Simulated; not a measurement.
In LDA in a plane-wave PAW code, Si2W in the MoSi2 or CaC2 type structure (I4/mmm) relaxes to a = 3.186 Å, c = 7.772 Å. Its formation energy from the elements is -0.44 eV/atom, with no fitted shifts.

Electronic character: metallic (no gap).

An equation-of-state fit gives a bulk modulus of 238 GPa. The highest mode at Γ lies at 451 cm⁻¹.

Measured, for comparison: a (Å) 3.214 [temperature not stated; as given in Orest Pavlosiuk, Przemysław Wojciech Swatek, Jian-Ping Wang et al., Physical review. B. (2022), arXiv:2202.05362] against 3.186; c (Å) 7.831 [temperature not stated; as given in Orest Pavlosiuk, Przemysław Wojciech Swatek, Jian-Ping Wang et al., Physical review. B. (2022), arXiv:2202.05362] against 7.772; ΔH_f (eV/atom) -0.28 [room temperature; 298 K; as given in Amanda Wang, Ryan Kingsbury, Matthew McDermott et al., Scientific Reports (2021), doi:10.1038/s41598-021-94550-5] against -0.44. The calculation is for a static lattice.

Symmetry was held in the LDA relaxation. No spin polarisation was allowed. As this level gives no gap, phonon frequencies hold no LO–TO term and depend on the k-mesh and smearing (Fermi–Dirac, 0.1 eV here). The references are the lowest solids computed at this level, not always the standard phases. Spin–orbit coupling is left out wherever it is not named.

Potentials: the earlier of the program's two PAW sets. The files were generated under PBE; for other functionals the program regenerates the frozen cores, and for LDA and PBEsol the local potential too.
